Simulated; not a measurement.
# B2H (doublet): wave-function methods side by side at distance B1–B2 = 1.686 Å, cc-pVDZ

How much of the correlation energy of B2H (doublet) does each wave-function method recover here?

Program: an electronic-structure code, Gaussian basis. Level of theory: cc-pVDZ, core rule «outside noble gas», up to 2 orbitals frozen. These are calculated values, not measurements.

The runs, in order: UHF; CCSD(T) on ROHF; CCSD(T) on UHF; BCCD(T) on ROHF; CISD; CCSDT(Q) on ROHF; CCSDTQ on ROHF; CASSCF and MRCISD+Q, 3 electrons in 3 orbitals; CASSCF and NEVPT2, 3 electrons in 3 orbitals; CASSCF and MRCISD+Q, 7 electrons in 9 orbitals; CASSCF and NEVPT2, 7 electrons in 9 orbitals; Full CI.

4 further runs of the same task are left out: 4 for a known fault of the program.

## 1. The system

The geometry derives from a PBE0/def2-TZVP stationary point (not a proven minimum). One bond is set to the value named and the two fragments are kept rigid.

3 atoms, charge 0, spin multiplicity 2.

Atoms are counted from 1 here; the program's logs count them from 0.

Bond lengths: B1–B2 1.686 Å, B1–H3 1.177 Å. Angles: B2–B1–H3 180.0°.

In the tables R marks a restricted open-shell determinant and U an unrestricted one; 'pair' is the active space of 3 electrons in 3 orbitals; 'valence' is the active space of 7 electrons in 9 orbitals; energies count from the table's Hartree-Fock row.

## 2. UHF

File in.yaml:

```yaml
crystal:
  periodic: [false, false, false]
  atoms:
    - {symbol: B, position_ang: [0.000000, 0.000000, 0.169519]}
    - {symbol: B, position_ang: [0.000000, 0.000000, -1.516481]}
    - {symbol: H, position_ang: [0.000000, 0.000000, 1.346963]}
basis:
  gaussian: {orbitals: cc-pVDZ}
magnetization: {spin_polarized: true, initial_magnetization: 1}
hamiltonian: {xc: hf}
output: {orbitals: {seedname: orbitals}}
```

Run with:

```console
$ dft run in.yaml --threads 1 --pin off --events-out ev --progress --plain --max-ram 4096MiB --backend cpu
```

What it wrote:

```text
Functional definition: HF
  name "HF"
  cite "Fock, Z. Phys. 61, 126 (1930) doi:10.1007/BF01340294"
  parent pbe
  exchange = exact_x
  correlation = 0
310 factors; integrals over basis functions are off by at most 1.3e-3 eV
mean field evaluation 1: about -1352.4418 eV, gradient 8.0e0 eV
mean field evaluation 2: about -1352.4422 eV, gradient 8.0e0 eV
mean field evaluation 4: about -1353.3018 eV, gradient 9.9e-1 eV
mean field evaluation 8: about -1353.3474 eV, gradient 5.0e-3 eV
mean field evaluation 16: about -1353.9380 eV, gradient 1.0e0 eV
mean field evaluation 32: about -1353.2322 eV, gradient 2.7e0 eV
mean field evaluation 64: about -1353.8267 eV, gradient 3.3e-1 eV
mean field evaluation 96: about -1353.6857 eV, gradient 6.1e-1 eV
mean field evaluation 128: about -1353.9290 eV, gradient 2.0e-2 eV
mean field evaluation 160: about -1353.2501 eV, gradient 2.5e0 eV
mean field evaluation 192: about -1353.7076 eV, gradient 2.3e-1 eV
mean field evaluation 224: about -1353.2661 eV, gradient 5.5e-2 eV
mean field -1353.95696210 eV, -49.7570006121 hartree, gradient 1.9e-5 eV, S^2 1.603297; 10 other end points of the search recorded, 0 dependent functions left out
reference -1353.95696210 eV, -49.7570006121 hartree; 6, 5 occupied and 27, 28 virtual orbitals, 310 factors
Total energy: -1353.95696210 eV, -49.7570006121 hartree
```

Run time: 0.61 s. Hardware: 1 thread of AMD EPYC 7R13, shared host.

From the report: ⟨S²⟩ of the determinant 1.603 (pure doublet: 0.75). The determinant is far from a pure spin state, so its energy mixes those of several spin states (harmless only where they are near-degenerate, as at dissociation).

## 3. CCSD(T) on ROHF

in.yaml, as its differences from that of step 2:

```diff
@@ -8,4 +8,3 @@
   gaussian: {orbitals: cc-pVDZ}
-magnetization: {spin_polarized: true, initial_magnetization: 1}
-hamiltonian: {xc: hf}
-output: {orbitals: {seedname: orbitals}}
+magnetization: {spin_polarized: false, initial_magnetization: 1}
+correlation: {method: ccsd_t, electrons: outside_noble_gas}
```

The command is unchanged.

What it wrote (excerpt; [...] marks lines left out):

```text
Functional definition: HF
  name "HF"
  cite "Fock, Z. Phys. 61, 126 (1930) doi:10.1007/BF01340294"
  parent pbe
[...]
310 factors; integrals over basis functions are off by at most 1.3e-3 eV
[...]
mean field -1353.27437063 eV, -49.7319158384 hartree, gradient 1.1e-6 eV, S^2 0.750000; 7 other end points of the search recorded, 0 dependent functions left out
[...]
determinant -1353.27437063 eV, -49.7319158384 hartree, with singles and doubles -1357.37702084 eV, -49.8826854525 hartree
determinant -1352.82653271 eV, -49.7154580982 hartree, with singles and doubles -1357.07041522 eV, -49.8714179041 hartree
determinant -1350.36819839 eV, -49.6251159784 hartree, with singles and doubles -1355.44239394 eV, -49.8115892255 hartree
determinant -1353.27437063 eV, -49.7319158384 hartree, with singles and doubles -1357.37899986 eV, -49.8827581803 hartree
determinant -1352.82653271 eV, -49.7154580982 hartree, with singles and doubles -1357.07579618 eV, -49.8716156506 hartree
unrestricted determinant -1353.95696210 eV, -49.7570006121 hartree, S^2 1.6033
2 core orbitals not correlated: weight in the atoms' cores, before any rotation towards them, 1.000 or more for the frozen orbitals, at most 0.000 for the correlated occupied ones
reference -1353.27437063 eV, -49.7319158384 hartree; 4, 3 occupied and 27, 28 virtual orbitals, 310 factors
second order -3.01264426 eV of doubles, -0.04175443 eV of singles
cycle   1  -4.10462259 eV  change    6.6e-6 eV  update   4.5e-6
perturbative correction -0.12079706 eV, -0.0044392101 hartree
Total energy: -1357.49979029 eV, -49.8871971466 hartree
```

Wall time 1.9 s (1 thread of AMD EPYC 7R13, shared host).

From the report: correlation -4.2254 eV; T1 0.020; largest double amplitude 0.10.

## 4. CCSD(T) on UHF

in.yaml, as its differences from that of step 3:

```diff
@@ -8,3 +8,3 @@
   gaussian: {orbitals: cc-pVDZ}
-magnetization: {spin_polarized: false, initial_magnetization: 1}
+magnetization: {spin_polarized: true, initial_magnetization: 1}
 correlation: {method: ccsd_t, electrons: outside_noble_gas}
```

Launched as before.

What it wrote (excerpt; [...] marks lines left out):

```text
Functional definition: HF
  name "HF"
  cite "Fock, Z. Phys. 61, 126 (1930) doi:10.1007/BF01340294"
  parent pbe
[...]
310 factors; integrals over basis functions are off by at most 1.3e-3 eV
[...]
mean field -1353.95696210 eV, -49.7570006121 hartree, gradient 2.9e-6 eV, S^2 1.603296; 25 other end points of the search recorded, 0 dependent functions left out
determinant -1353.95696210 eV, -49.7570006121 hartree, with singles and doubles -1357.61283218 eV, -49.8913513597 hartree
determinant -1353.92901494 eV, -49.7559735728 hartree, with singles and doubles -1357.61938770 eV, -49.8915922706 hartree
determinant -1353.78172829 eV, -49.7505608884 hartree, with singles and doubles -1357.63762065 eV, -49.8922623190 hartree
determinant -1353.70855661 eV, -49.7478718788 hartree, with singles and doubles -1357.56549372 eV, -49.8896117032 hartree
determinant -1353.26563114 eV, -49.7315946679 hartree, with singles and doubles -1357.04684775 eV, -49.8705518154 hartree
[...]
determinant -1353.78172829 eV, -49.7505608884 hartree, with singles and doubles -1357.67494695 eV, -49.8936340352 hartree
determinant -1353.70855661 eV, -49.7478718788 hartree, with singles and doubles -1357.63031505 eV, -49.8919938433 hartree
[...]
2 core orbitals not correlated: weight in the atoms' cores, before any rotation towards them, 1.000 or more for the frozen orbitals, at most 0.000 for the correlated occupied ones
reference -1353.70855661 eV, -49.7478718788 hartree; 4, 3 occupied and 27, 28 virtual orbitals, 310 factors
second order -2.86851974 eV of doubles, -0.00000000 eV of singles
cycle   1  -3.92175764 eV  change    8.0e-7 eV  update   2.0e-6
perturbative correction -0.32265778 eV, -0.0118574547 hartree
WARN: in the space of 8 natural orbitals, full CI finds another state of this spin 0.297 eV below this run's state, or below the method's energy where it doesn't find this run's state
WARN: the results are in doubt because among natural orbitals full CI differs from the method by +1.289 eV
Total energy: -1357.95297203 eV, -49.9038512686 hartree
In doubt: among natural orbitals full CI differs from the method by +1.289 eV
```

It took 4 s on 1 thread of AMD EPYC 7R13, shared host.

From the report: ⟨S²⟩ of the determinant 1.770 (pure doublet: 0.75); correlation -4.2444 eV; T1 0.026; largest double amplitude 0.27. The determinant is far from a pure spin state, so its energy mixes those of several spin states (harmless only where they are near-degenerate, as at dissociation). Mind the lines of doubt at the end of the log.

## 5. BCCD(T) on ROHF

in.yaml, as its differences from that of step 4:

```diff
@@ -8,3 +8,3 @@
   gaussian: {orbitals: cc-pVDZ}
-magnetization: {spin_polarized: true, initial_magnetization: 1}
-correlation: {method: ccsd_t, electrons: outside_noble_gas}
+magnetization: {spin_polarized: false, initial_magnetization: 1}
+correlation: {method: bccd_t, electrons: outside_noble_gas}
```

Launched as before.

What it wrote (excerpt; [...] marks lines left out):

```text
Functional definition: HF
  name "HF"
  cite "Fock, Z. Phys. 61, 126 (1930) doi:10.1007/BF01340294"
  parent pbe
[...]
310 factors; integrals over basis functions are off by at most 1.3e-3 eV
[...]
mean field -1353.27437063 eV, -49.7319158384 hartree, gradient 1.1e-6 eV, S^2 0.750000; 7 other end points of the search recorded, 0 dependent functions left out
[...]
determinant -1353.27437063 eV, -49.7319158384 hartree, with singles and doubles -1357.37702084 eV, -49.8826854525 hartree
determinant -1352.82653271 eV, -49.7154580982 hartree, with singles and doubles -1357.07041522 eV, -49.8714179041 hartree
determinant -1350.36819839 eV, -49.6251159784 hartree, with singles and doubles -1355.44239394 eV, -49.8115892255 hartree
determinant -1353.27437063 eV, -49.7319158384 hartree, with singles and doubles -1357.37899986 eV, -49.8827581803 hartree
determinant -1352.82653271 eV, -49.7154580982 hartree, with singles and doubles -1357.07579618 eV, -49.8716156506 hartree
unrestricted determinant -1353.95696210 eV, -49.7570006121 hartree, S^2 1.6033
2 core orbitals not correlated: weight in the atoms' cores, before any rotation towards them, 1.000 or more for the frozen orbitals, at most 0.000 for the correlated occupied ones
reference -1353.27437063 eV, -49.7319158384 hartree; 4, 3 occupied and 27, 28 virtual orbitals, 310 factors
second order -3.01264426 eV of doubles, -0.04175443 eV of singles
cycle   1  -4.10604782 eV  change   -1.4e-3 eV  update   2.7e-3
[...]
cycle  10  -4.10482664 eV  change   -1.8e-6 eV  update   2.0e-6
perturbative correction -0.12209166 eV, -0.0044867857 hartree
Total energy: -1357.50128893 eV, -49.8872522208 hartree
```

Run time: 2 s. Hardware: 1 thread of AMD EPYC 7R13, shared host.

From the report: correlation -4.2269 eV; largest double amplitude 0.10.

## 6. CISD

in.yaml, as its differences from that of step 5:

```diff
@@ -9,2 +9,2 @@
 magnetization: {spin_polarized: false, initial_magnetization: 1}
-correlation: {method: bccd_t, electrons: outside_noble_gas}
+correlation: {active_space: {ras: {orbitals: [3, 1, 27], electrons: 7, max_holes: 2, max_particles: 2}, fixed_orbitals: true}}
```

The command is unchanged.

What it wrote:

```text
Functional definition: HF
  name "HF"
  cite "Fock, Z. Phys. 61, 126 (1930) doi:10.1007/BF01340294"
  parent pbe
  exchange = exact_x
  correlation = 0
310 factors; integrals over basis functions are off by at most 1.3e-3 eV
mean field evaluation 1: about -1352.4243 eV, gradient 1.0e1 eV
mean field evaluation 2: about -1352.4247 eV, gradient 1.0e1 eV
mean field evaluation 4: about -1353.2475 eV, gradient 1.1e0 eV
mean field evaluation 8: about -1353.2744 eV, gradient 7.5e-4 eV
mean field evaluation 16: about -1350.3682 eV, gradient 1.9e-2 eV
mean field evaluation 32: about -1350.3630 eV, gradient 5.6e-1 eV
mean field evaluation 64: about -1349.9746 eV, gradient 8.0e0 eV
mean field -1353.27437063 eV, -49.7319158384 hartree, gradient 1.1e-6 eV, S^2 0.750000; 7 other end points of the search recorded, 0 dependent functions left out
reference -1353.27437063 eV, -49.7319158384 hartree; 6, 5 occupied and 27, 28 virtual orbitals, 310 factors
state -1357.12177317 eV, -49.8733052739 hartree
Total energy: -1357.12177317 eV, -49.8733052739 hartree
```

Run time: 0.69 s. Hardware: 1 thread of AMD EPYC 7R13, shared host.

From the report: 5,302 determinants.

## 7. CCSDT(Q) on ROHF

in.yaml, as its differences from that of step 6:

```diff
@@ -9,2 +9,2 @@
 magnetization: {spin_polarized: false, initial_magnetization: 1}
-correlation: {active_space: {ras: {orbitals: [3, 1, 27], electrons: 7, max_holes: 2, max_particles: 2}, fixed_orbitals: true}}
+correlation: {method: ccsdt_q, electrons: outside_noble_gas}
```

Launched as before.

What it wrote (excerpt; [...] marks lines left out):

```text
Functional definition: HF
  name "HF"
  cite "Fock, Z. Phys. 61, 126 (1930) doi:10.1007/BF01340294"
  parent pbe
[...]
571 factors; integrals over basis functions are off by at most 1.1e-7 eV
[...]
mean field -1353.27437304 eV, -49.7319159270 hartree, gradient 1.1e-6 eV, S^2 0.750000; 7 other end points of the search recorded, 0 dependent functions left out
[...]
determinant -1353.27437304 eV, -49.7319159270 hartree, with singles and doubles -1357.37702150 eV, -49.8826854769 hartree
determinant -1352.82653466 eV, -49.7154581700 hartree, with singles and doubles -1357.07041512 eV, -49.8714179001 hartree
determinant -1350.36820323 eV, -49.6251161563 hartree, with singles and doubles -1355.44239894 eV, -49.8115894090 hartree
determinant -1353.27437304 eV, -49.7319159270 hartree, with singles and doubles -1357.37900054 eV, -49.8827582055 hartree
determinant -1352.82653466 eV, -49.7154581700 hartree, with singles and doubles -1357.07579619 eV, -49.8716156511 hartree
[...]
unrestricted determinant -1353.95696690 eV, -49.7570007887 hartree, S^2 1.6033
2 core orbitals not correlated: weight in the atoms' cores, before any rotation towards them, 1.000 or more for the frozen orbitals, at most 0.000 for the correlated occupied ones
reference -1353.27437304 eV, -49.7319159270 hartree; 4, 3 occupied and 27, 28 virtual orbitals, 571 factors
second order -3.01265299 eV of doubles, -0.04175447 eV of singles
cycle   1  -3.73253599 eV  change   -6.8e-1 eV  update   8.0e-2
[...]
cycle  23  -4.27130305 eV  change   -2.7e-7 eV  update   2.2e-7
perturbative correction -0.00817679 eV, -0.0003004915 hartree
Total energy: -1357.55385288 eV, -49.8891839105 hartree
```

Wall time 6.5 s (1 thread of AMD EPYC 7R13, shared host).

From the report: correlation -4.2795 eV; T1 0.022; largest double amplitude 0.16.

## 8. CCSDTQ on ROHF

in.yaml, as its differences from that of step 7:

```diff
@@ -9,2 +9,2 @@
 magnetization: {spin_polarized: false, initial_magnetization: 1}
-correlation: {method: ccsdt_q, electrons: outside_noble_gas}
+correlation: {method: ccsdtq, electrons: outside_noble_gas}
```

Run with:

```console
$ dft run in.yaml --threads 2 --pin off --events-out ev --progress --plain --max-ram 24576MiB --backend cuda --devices 0, --max-vram 18GiB
```

What it wrote (excerpt; [...] marks lines left out):

```text
Functional definition: HF
  name "HF"
  cite "Fock, Z. Phys. 61, 126 (1930) doi:10.1007/BF01340294"
  parent pbe
[...]
571 factors; integrals over basis functions are off by at most 1.1e-7 eV
[...]
mean field -1353.27437304 eV, -49.7319159270 hartree, gradient 1.1e-6 eV, S^2 0.750000; 5 other end points of the search recorded, 0 dependent functions left out
[...]
determinant -1353.27437304 eV, -49.7319159270 hartree, with singles and doubles -1357.37702077 eV, -49.8826854501 hartree
determinant -1352.82653466 eV, -49.7154581700 hartree, with singles and doubles -1357.07041425 eV, -49.8714178684 hartree
determinant -1350.36820323 eV, -49.6251161563 hartree, with singles and doubles -1355.44239881 eV, -49.8115894043 hartree
determinant -1353.27437304 eV, -49.7319159270 hartree, with singles and doubles -1357.37899949 eV, -49.8827581667 hartree
determinant -1352.82653466 eV, -49.7154581700 hartree, with singles and doubles -1357.07579606 eV, -49.8716156463 hartree
[...]
unrestricted determinant -1353.95696690 eV, -49.7570007887 hartree, S^2 1.6033
2 core orbitals not correlated: weight in the atoms' cores, before any rotation towards them, 1.000 or more for the frozen orbitals, at most 0.000 for the correlated occupied ones
reference -1353.27437304 eV, -49.7319159270 hartree; 4, 3 occupied and 27, 28 virtual orbitals, 571 factors
second order -3.01265299 eV of doubles, -0.04175447 eV of singles
cycle   1  -3.73253732 eV  change   -6.8e-1 eV  update   8.0e-2
[...]
cycle  26  -4.28242902 eV  change   -6.3e-7 eV  update   5.8e-7
Total energy: -1357.55680206 eV, -49.8892922908 hartree
```

It took 20 s on 1 × H100 (card shared with other runs) with 2 threads of AMD EPYC 7R13, shared host; peak host memory 0.84 GiB.

From the report: correlation -4.2824 eV; T1 0.022; largest double amplitude 0.17.

## 9. CASSCF and MRCISD+Q, 3 electrons in 3 orbitals

in.yaml, as its differences from that of step 8:

```diff
@@ -9,2 +9,2 @@
 magnetization: {spin_polarized: false, initial_magnetization: 1}
-correlation: {method: ccsdtq, electrons: outside_noble_gas}
+correlation: {method: fic_mrcisd_q, electrons: outside_noble_gas, active_space: {window: {electrons: 3, orbitals: 3}}}
```

Run with:

```console
$ dft run in.yaml --threads 1 --pin off --events-out ev --progress --plain --max-ram 4096MiB --backend cpu
```

What it wrote (excerpt; [...] marks lines left out):

```text
Functional definition: HF
  name "HF"
  cite "Fock, Z. Phys. 61, 126 (1930) doi:10.1007/BF01340294"
  parent pbe
[...]
310 factors; integrals over basis functions are off by at most 1.3e-3 eV
[...]
mean field -1353.27437063 eV, -49.7319158384 hartree, gradient 1.1e-6 eV, S^2 0.750000; 7 other end points of the search recorded, 0 dependent functions left out
reference -1353.27437063 eV, -49.7319158384 hartree; 6, 5 occupied and 27, 28 virtual orbitals, 310 factors
state -1353.89407042 eV, -49.7546893856 hartree
contracted CI cycle   1: correlation 0.00000000 eV, 0.0000000000 hartree, residual 1.29e1 eV
contracted CI cycle   2: correlation -3.18104424 eV, -0.1169012198 hartree, residual 2.27e0 eV
contracted CI cycle   3: correlation -3.32168038 eV, -0.1220695025 hartree, residual 8.42e-1 eV
contracted CI cycle   4: correlation -3.34328588 eV, -0.1228634898 hartree, residual 3.81e-1 eV
[...]
contracted CI cycle   6: correlation -3.42940953 eV, -0.1260284759 hartree, residual 1.39e-1 eV
contracted CI cycle   7: correlation -3.43008808 eV, -0.1260534118 hartree, residual 7.00e-2 eV
contracted CI cycle   8: correlation -3.43027511 eV, -0.1260602853 hartree, residual 3.58e-2 eV
contracted CI cycle   9: correlation -3.43031501 eV, -0.1260617514 hartree, residual 1.47e-2 eV
contracted CI cycle  10: correlation -3.43032187 eV, -0.1260620035 hartree, residual 6.11e-3 eV
contracted CI cycle  11: correlation -3.43032299 eV, -0.1260620447 hartree, residual 2.48e-3 eV
contracted CI cycle  12: correlation -3.43032316 eV, -0.1260620510 hartree, residual 8.78e-4 eV
contracted CI cycle  13: correlation -3.43032318 eV, -0.1260620518 hartree, residual 3.02e-4 eV
state -1353.53322820 eV, -49.7414286785 hartree; corrected -1357.33448502 eV, -49.8811222902 hartree
state -1353.89407042 eV, -49.7546893856 hartree; corrected -1357.54005210 eV, -49.8886767410 hartree
Total energy: -1357.54005210 eV, -49.8886767410 hartree
```

It took 1 s on 1 thread of AMD EPYC 7R13, shared host.

From the report: 2 determinants; active occupations 1.88, 1.00, 0.12.

## 10. CASSCF and NEVPT2, 3 electrons in 3 orbitals

in.yaml, as its differences from that of step 9:

```diff
@@ -9,2 +9,2 @@
 magnetization: {spin_polarized: false, initial_magnetization: 1}
-correlation: {method: fic_mrcisd_q, electrons: outside_noble_gas, active_space: {window: {electrons: 3, orbitals: 3}}}
+correlation: {method: sc_nevpt2, electrons: outside_noble_gas, active_space: {window: {electrons: 3, orbitals: 3}}}
```

Same command.

What it wrote (excerpt; [...] marks lines left out):

```text
Functional definition: HF
  name "HF"
  cite "Fock, Z. Phys. 61, 126 (1930) doi:10.1007/BF01340294"
  parent pbe
[...]
310 factors; integrals over basis functions are off by at most 1.3e-3 eV
[...]
mean field -1353.27437063 eV, -49.7319158384 hartree, gradient 1.1e-6 eV, S^2 0.750000; 7 other end points of the search recorded, 0 dependent functions left out
reference -1353.27437063 eV, -49.7319158384 hartree; 6, 5 occupied and 27, 28 virtual orbitals, 310 factors
state -1353.89407042 eV, -49.7546893856 hartree
state -1353.89407042 eV, -49.7546893856 hartree; corrected -1356.45645803 eV, -49.8488553932 hartree
state -1353.53322820 eV, -49.7414286785 hartree
state -1353.53322820 eV, -49.7414286785 hartree; corrected -1356.27125531 eV, -49.8420493189 hartree
state -1353.89407042 eV, -49.7546893856 hartree; corrected -1356.45645803 eV, -49.8488553932 hartree
Total energy: -1356.45645803 eV, -49.8488553932 hartree
```

It took 0.73 s on 1 thread of AMD EPYC 7R13, shared host.

From the report: 2 determinants; active occupations 1.88, 1.00, 0.12.

[end of part 1 of 2]
